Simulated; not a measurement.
# H2O (triplet): one geometry, many settings at distance H1–H2 along a hydrogen transfer = 0.693 Å

Aim: run H2O (triplet) at one geometry under a spread of methods and options, and see what each costs and gives.

The runs use an electronic-structure code, Gaussian basis; the settings change from run to run.

7 further runs of the same task are left out: 1 for a mislabelled method, 6 that didn't finish.

### Step 1. The geometry

The geometry derives from fragments relaxed apart (PBE0/def2-TZVP) and kept rigid, so it is no stationary point. A hydrogen atom is moved between rigid fragments.

3 atoms, charge 0, spin multiplicity 3.

Atoms are counted from 1 here; the program's logs count them from 0.

Bond lengths: H1–H2 0.693 Å.

### Step 2. CASSCF(4,6)/6-31G

File in.yaml:

```yaml
crystal:
  periodic: [false, false, false]
  atoms:
    - {symbol: H, position_ang: [0.000000, 0.000000, -0.886333]}
    - {symbol: H, position_ang: [0.000000, 0.000000, -0.193333]}
    - {symbol: O, position_ang: [0.000000, 0.000000, 1.079667]}
basis:
  gaussian: {orbitals: 6-31G, point_charges: [{charge: 1.00, position_ang: [4.929, 0.995, 0.959]}]}
magnetization: {spin_polarized: false, initial_magnetization: 2}
hamiltonian: {pseudopotentials: {relativity: scalar}}
correlation: {active_space: {window: {electrons: 4, orbitals: 6}}}
scf: {lower_state_search: off}
```

Run with:

```bash
> dft run in.yaml --threads 1 --pin off --events-out ev --progress --plain --max-ram 2393MiB
```

Output:

```text
Functional definition: HF
  name "HF"
  cite "Fock, Z. Phys. 61, 126 (1930) doi:10.1007/BF01340294"
  parent pbe
  exchange = exact_x
  correlation = 0
these checks for a lower state are left out or cut short: stability, starts, cluster_reference, orbital_swaps, neighbouring_geometries, increment
139 factors; integrals over basis functions are off by at most 1.2e-3 eV
mean field evaluation 1: about -2064.1571 eV, gradient 9.3e0 eV
mean field evaluation 2: about -2064.1589 eV, gradient 9.3e0 eV
mean field evaluation 4: about -2065.1195 eV, gradient 1.9e0 eV
mean field evaluation 8: about -2065.2045 eV, gradient 3.8e-3 eV
mean field -2065.20449916 eV, -75.8948654982 hartree, gradient 7.6e-6 eV, S^2 2.000000; 0 other end points of the search recorded, 0 dependent functions left out
reference -2065.20449916 eV, -75.8948654982 hartree; 6, 4 occupied and 7, 9 virtual orbitals, 139 factors
state -2066.05525815 eV, -75.9261303143 hartree
Total energy: -2066.05525815 eV, -75.9261303143 hartree
Relativity: scalar
Checks for a lower state left out: stability, starts, cluster_reference, orbital_swaps, neighbouring_geometries, increment
```

It took 0.18 s on 1 thread of Arm Neoverse N1, shared host.

From the report: 225 determinants; active occupations 1.99, 1.00, 1.00, 0.01, 0.00, 0.00.

### Step 3. MRCISD+Q(8,6)/6-31G

File in.yaml:

```yaml
crystal:
  periodic: [false, false, false]
  atoms:
    - {symbol: H, position_ang: [0.000000, 0.000000, -0.886333]}
    - {symbol: H, position_ang: [0.000000, 0.000000, -0.193333]}
    - {symbol: O, position_ang: [0.000000, 0.000000, 1.079667]}
basis:
  gaussian: {orbitals: 6-31G}
magnetization: {spin_polarized: false, initial_magnetization: 2}
correlation: {method: fic_mrcisd_q, electrons: valence, active_space: {window: {electrons: 8, orbitals: 6}, states: [{multiplicity: 3, weights: [0.5, 0.5]}], root: 0}}
```

Launched as before.

Output:

```text
Functional definition: HF
  name "HF"
  cite "Fock, Z. Phys. 61, 126 (1930) doi:10.1007/BF01340294"
  parent pbe
  exchange = exact_x
  correlation = 0
209 factors; integrals over basis functions are off by at most 3.7e-8 eV
mean field evaluation 1: about -2062.7935 eV, gradient 9.2e0 eV
mean field evaluation 2: about -2062.7953 eV, gradient 9.2e0 eV
mean field evaluation 4: about -2063.7595 eV, gradient 1.9e0 eV
mean field evaluation 8: about -2063.8410 eV, gradient 1.5e-4 eV
mean field evaluation 16: about -2063.8410 eV, gradient 4.5e-2 eV
mean field evaluation 32: about -2063.0560 eV, gradient 6.1e-1 eV
mean field evaluation 64: about -2063.8410 eV, gradient 1.4e-6 eV
mean field -2063.84104218 eV, -75.8447593783 hartree, gradient 1.4e-6 eV, S^2 2.000000; 9 other end points of the search recorded, 0 dependent functions left out
reference -2063.84104218 eV, -75.8447593783 hartree; 6, 4 occupied and 7, 9 virtual orbitals, 209 factors
state -2064.45356331 eV, -75.8672691149 hartree
state -2064.45356331 eV, -75.8672691149 hartree
contracted CI cycle   1: correlation 0.00000000 eV, 0.0000000000 hartree, residual 1.31e1 eV
contracted CI cycle   2: correlation -1.86804135 eV, -0.0686492532 hartree, residual 2.58e0 eV
contracted CI cycle   3: correlation -1.95643303 eV, -0.0718975876 hartree, residual 6.36e-1 eV
contracted CI cycle   4: correlation -1.96205742 eV, -0.0721042804 hartree, residual 1.35e-1 eV
contracted CI cycle   5: correlation -1.96229239 eV, -0.0721129153 hartree, residual 2.56e-2 eV
contracted CI cycle   6: correlation -1.96230057 eV, -0.0721132160 hartree, residual 5.10e-3 eV
contracted CI cycle   7: correlation -1.96230091 eV, -0.0721132283 hartree, residual 9.73e-4 eV
contracted CI cycle   1: correlation 0.00000000 eV, 0.0000000000 hartree, residual 1.31e1 eV
contracted CI cycle   2: correlation -1.86804135 eV, -0.0686492532 hartree, residual 2.58e0 eV
contracted CI cycle   3: correlation -1.95643303 eV, -0.0718975876 hartree, residual 6.36e-1 eV
contracted CI cycle   4: correlation -1.96205742 eV, -0.0721042804 hartree, residual 1.35e-1 eV
contracted CI cycle   5: correlation -1.96229239 eV, -0.0721129152 hartree, residual 2.56e-2 eV
contracted CI cycle   6: correlation -1.96230057 eV, -0.0721132160 hartree, residual 5.10e-3 eV
contracted CI cycle   7: correlation -1.96230091 eV, -0.0721132283 hartree, residual 9.73e-4 eV
state -2064.45356331 eV, -75.8672691149 hartree; corrected -2066.46547894 eV, -75.9412056503 hartree
state -2064.45356331 eV, -75.8672691149 hartree; corrected -2066.46547894 eV, -75.9412056503 hartree
Total energy: -2066.46547894 eV, -75.9412056503 hartree
```

It took 0.84 s on 1 thread of Arm Neoverse N1, shared host.

From the report: 56 determinants; active occupations (of the averaged states) 2.00, 1.98, 1.50, 1.50, 1.00, 0.02.

### Step 4. CISD/def2-SVPD

File in.yaml:

```yaml
crystal:
  periodic: [false, false, false]
  atoms:
    - {symbol: H, position_ang: [0.000000, 0.000000, -0.886333]}
    - {symbol: H, position_ang: [0.000000, 0.000000, -0.193333]}
    - {symbol: O, position_ang: [0.000000, 0.000000, 1.079667]}
basis:
  gaussian: {orbitals: def2-SVPD, fitting: {mean_field: def2-universal-jkfit}}
magnetization: {spin_polarized: false, initial_magnetization: 2}
correlation: {active_space: {ras: {orbitals: [4, 2, 33], electrons: 10, max_holes: 2, max_particles: 2}, fixed_orbitals: true}}
accuracy: high
```

Same command.

Output:

```text
Functional definition: HF
  name "HF"
  cite "Fock, Z. Phys. 61, 126 (1930) doi:10.1007/BF01340294"
  parent pbe
  exchange = exact_x
  correlation = 0
113 factors; integrals over basis functions are off by at most 2.5e-1 eV
mean field evaluation 1: about -2061.3458 eV, gradient 9.1e0 eV
mean field evaluation 2: about -2062.0929 eV, gradient 4.4e0 eV
mean field evaluation 4: about -2062.3190 eV, gradient 1.5e0 eV
mean field evaluation 8: about -2062.3401 eV, gradient 7.8e-9 eV
mean field evaluation 16: about -2061.4574 eV, gradient 2.5e-8 eV
mean field evaluation 32: about -2061.8502 eV, gradient 3.8e0 eV
mean field -2062.34008209 eV, -75.7896001123 hartree, gradient 7.9e-9 eV, S^2 2.000000; 9 other end points of the search recorded, 0 dependent functions left out
reference -2062.34008209 eV, -75.7896001123 hartree; 6, 4 occupied and 33, 35 virtual orbitals, 113 factors
state -2067.28041683 eV, -75.9711540656 hartree
Total energy: -2067.28041683 eV, -75.9711540656 hartree
```

Wall time 3.3 s (1 thread of Arm Neoverse N1, shared host).

From the report: 41,550 determinants.

### Step 5. BCCD on ROHF/6-31++G**

File in.yaml:

```yaml
crystal:
  periodic: [false, false, false]
  atoms:
    - {symbol: H, position_ang: [0.000000, 0.000000, -0.886333]}
    - {symbol: H, position_ang: [0.000000, 0.000000, -0.193333]}
    - {symbol: O, position_ang: [0.000000, 0.000000, 1.079667]}
basis:
  gaussian: {orbitals: "6-31++G**"}
magnetization: {spin_polarized: false, initial_magnetization: 2}
correlation: {method: bccd, electrons: valence}
```

Launched as before.

Output:

```text
Functional definition: HF
  name "HF"
  cite "Fock, Z. Phys. 61, 126 (1930) doi:10.1007/BF01340294"
  parent pbe
  exchange = exact_x
  correlation = 0
279 factors; integrals over basis functions are off by at most 1.5e-3 eV
mean field evaluation 1: about -2063.1616 eV, gradient 8.9e0 eV
mean field evaluation 2: about -2063.1625 eV, gradient 8.9e0 eV
mean field evaluation 4: about -2064.0701 eV, gradient 1.9e0 eV
mean field evaluation 8: about -2064.1488 eV, gradient 9.3e-2 eV
mean field evaluation 16: about -2064.1319 eV, gradient 1.3e0 eV
mean field evaluation 32: about -2063.2943 eV, gradient 8.2e-7 eV
mean field evaluation 64: about -2064.0868 eV, gradient 2.4e0 eV
mean field evaluation 96: about -2064.1488 eV, gradient 9.3e-2 eV
mean field evaluation 128: about -2056.7757 eV, gradient 6.0e0 eV
mean field -2064.14890857 eV, -75.8560732596 hartree, gradient 3.7e-6 eV, S^2 2.000000; 9 other end points of the search recorded, 0 dependent functions left out
mean field evaluation 160: about -2062.7473 eV, gradient 5.4e0 eV
determinant -2064.14890857 eV, -75.8560732596 hartree, with singles and doubles -2068.82467364 eV, -76.0279044565 hartree
determinant -2063.29434514 eV, -75.8246686328 hartree, with singles and doubles -2067.56415347 eV, -75.9815811946 hartree
1 core orbitals not correlated: weight in the atoms' cores, before any rotation towards them, 1.000 or more for the frozen orbitals, at most 0.000 for the correlated occupied ones
reference -2064.14890857 eV, -75.8560732596 hartree; 5, 3 occupied and 25, 27 virtual orbitals, 279 factors
second order -3.86816304 eV of doubles, -0.15674129 eV of singles
cycle   1  -4.68716205 eV  change   -2.0e-1 eV  update   2.8e-2
cycle   2  -4.70432907 eV  change   -1.7e-2 eV  update   9.9e-3
cycle   3  -4.70697425 eV  change   -2.6e-3 eV  update   5.6e-3
cycle   4  -4.70750690 eV  change   -5.3e-4 eV  update   2.1e-3
cycle   5  -4.70787874 eV  change   -3.7e-4 eV  update   9.6e-4
cycle   6  -4.70803748 eV  change   -1.6e-4 eV  update   3.4e-4
cycle   7  -4.70807754 eV  change   -4.0e-5 eV  update   9.5e-5
cycle   8  -4.70808083 eV  change   -3.3e-6 eV  update   3.1e-5
cycle   9  -4.70807912 eV  change    1.7e-6 eV  update   1.1e-5
cycle  10  -4.70807897 eV  change    1.5e-7 eV  update   4.8e-6
Total energy: -2068.85698754 eV, -76.0290919706 hartree
```

Run time: 1.1 s. Hardware: 1 thread of Arm Neoverse N1, shared host.

From the report: correlation -4.7081 eV; largest double amplitude 0.04.

### Step 6. BCCD on ROHF/6-31G

Edit in.yaml of step 5 so:

```diff
@@ -7,4 +7,5 @@
 basis:
-  gaussian: {orbitals: "6-31++G**"}
+  gaussian: {orbitals: 6-31G}
 magnetization: {spin_polarized: false, initial_magnetization: 2}
-correlation: {method: bccd, electrons: valence}
+correlation: {method: bccd, electrons: valence, diis_vectors: 12}
+output: {forces: true}
```

Same command.

Output:

```text
Functional definition: HF
  name "HF"
  cite "Fock, Z. Phys. 61, 126 (1930) doi:10.1007/BF01340294"
  parent pbe
  exchange = exact_x
  correlation = 0
139 factors; integrals over basis functions are off by at most 1.2e-3 eV
mean field evaluation 1: about -2062.7935 eV, gradient 9.2e0 eV
mean field evaluation 2: about -2062.7953 eV, gradient 9.2e0 eV
mean field evaluation 4: about -2063.7595 eV, gradient 1.9e0 eV
mean field evaluation 8: about -2063.8410 eV, gradient 1.5e-4 eV
mean field evaluation 16: about -2063.7560 eV, gradient 1.9e0 eV
mean field evaluation 32: about -2062.9830 eV, gradient 6.4e-7 eV
mean field evaluation 64: about -2063.7655 eV, gradient 2.9e0 eV
mean field evaluation 96: about -2063.8410 eV, gradient 7.1e-4 eV
mean field -2063.84099180 eV, -75.8447575271 hartree, gradient 1.4e-6 eV, S^2 2.000000; 9 other end points of the search recorded, 0 dependent functions left out
mean field evaluation 128: about -2064.0228 eV, gradient 1.8e-3 eV
determinant -2063.84099180 eV, -75.8447575271 hartree, with singles and doubles -2066.47320506 eV, -75.9414895803 hartree
determinant -2062.98297388 eV, -75.8132259499 hartree, with singles and doubles -2065.21782867 eV, -75.8953553488 hartree
1 core orbitals not correlated: weight in the atoms' cores, before any rotation towards them, 1.000 or more for the frozen orbitals, at most 0.000 for the correlated occupied ones
reference -2063.84099180 eV, -75.8447575271 hartree; 5, 3 occupied and 7, 9 virtual orbitals, 139 factors
second order -2.05401830 eV of doubles, -0.09310254 eV of singles
cycle   1  -2.63201995 eV  change    1.9e-4 eV  update   6.6e-3
cycle   2  -2.63062918 eV  change    1.4e-3 eV  update   2.6e-3
cycle   3  -2.62887863 eV  change    1.8e-3 eV  update   1.3e-3
cycle   4  -2.62888098 eV  change   -2.3e-6 eV  update   4.5e-4
cycle   5  -2.62904900 eV  change   -1.7e-4 eV  update   1.6e-4
cycle   6  -2.62912706 eV  change   -7.8e-5 eV  update   6.0e-5
cycle   7  -2.62916486 eV  change   -3.8e-5 eV  update   1.6e-5
cycle   8  -2.62916926 eV  change   -4.4e-6 eV  update   4.4e-6
cycle   9  -2.62916964 eV  change   -3.9e-7 eV  update   1.6e-6
cycle  10  -2.62916969 eV  change   -4.4e-8 eV  update   5.1e-7
cycle  11  -2.62916973 eV  change   -3.9e-8 eV  update   1.6e-7
the calculation of the forces begins
mean field evaluation 160: about -2063.8366 eV, gradient 1.1e-1 eV
Total energy: -2066.47016153 eV, -75.9413777325 hartree
Atom 0 at     0.000000     0.000000    -0.886333 Å, force    -0.000000     0.000000    -4.352843 eV/Å
Atom 1 at     0.000000     0.000000    -0.193333 Å, force     0.000000     0.000000     0.967093 eV/Å
Atom 2 at     0.000000     0.000000     1.079667 Å, force     0.000000     0.000000     3.385750 eV/Å
Dipole moment:     0.000000    -0.000000    -0.124223 e Å
```

Run time: 0.57 s. Hardware: 1 thread of Arm Neoverse N1, shared host.

From the report: correlation -2.6292 eV; largest double amplitude 0.06.

[end of part 1 of 2]
